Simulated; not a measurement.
**WC: computed property card**

WC:
```yaml
crystal:
  lattice:
    - [2.89863, 0.00000, 0.00000]
    - [-1.44931, 2.51029, 0.00000]
    - [0.00000, 0.00000, 2.82747]
  atoms:
    - { symbol: W, position: [0.00000, 0.00000, 0.00000] }
    - { symbol: C, position: [0.66667, 0.33333, 0.50000] }
```

Space group P-6m2 (No. 187); conventional cell a = b = 2.8986 Å, c = 2.8275 Å, α = β = 90.00°, γ = 120.00°.

Method: DFT-PBEsol with PAW potentials. Structure relaxed to zero pressure with the same functional. Other levels are named where they apply.

### Cell and energy

* **Volume per atom**: 10.29 Å³
* **Density**: 15.81 g/cm³
* **Formation energy from the elements (no fitted shifts)**: -0.24 eV/atom

### Electronic structure

Electronic character: metallic (no gap)
Density of states at the Fermi level: 0.15 states/eV per atom (mean over ±0.08 eV)
Gap with spin–orbit coupling: none (metallic)

### Mechanics

* **Bulk modulus (Birch–Murnaghan fit)**: 406 GPa
* **Pressure derivative B′**: 4.3
* **Elastic constants (relaxed ions, GPa)**: C11 = 737, C12 = 245, C13 = 187, C33 = 989, C44 = 321
* **Mechanical stability**: stable (all eigenvalues of C positive)
* **Hill bulk and shear moduli**: 409 and 297 GPa
* **Young's modulus**: 717 GPa
* **Poisson's ratio**: 0.21
* **Debye temperature from the elastic constants**: 655 K

### Phonons

- Highest zone-centre frequency = 621 cm⁻¹
- Zone-centre stability = no imaginary mode at Γ

Measured values beside these (the calculation is for a static lattice, so differences also hold thermal and zero-point effects unless the basis says static lattice):

```tsv
quantity	measured	PBEsol	basis and source
ΔH_f (eV/atom)	-0.21	-0.24	room temperature; 298 K; as given in Amanda Wang, Ryan Kingsbury, Matthew McDermott et al., Scientific Reports (2021), doi:10.1038/s41598-021-94550-5
```

The cell was relaxed with PBEsol under the symmetry of its start. No spin polarisation was allowed. As this level gives no gap, shear constants depend on the k-mesh and smearing (Fermi–Dirac, 0.1 eV here). As this level gives no gap, phonon frequencies hold no LO–TO term and depend on the k-mesh and smearing (Fermi–Dirac, 0.1 eV here). The references are the lowest solids computed at this level, not always the standard phases. Spin–orbit coupling is left out wherever it is not named.

Potentials: the earlier of the program's two PAW sets. The files were generated under PBE; for other functionals the program regenerates the frozen cores, and for LDA and PBEsol the local potential too.
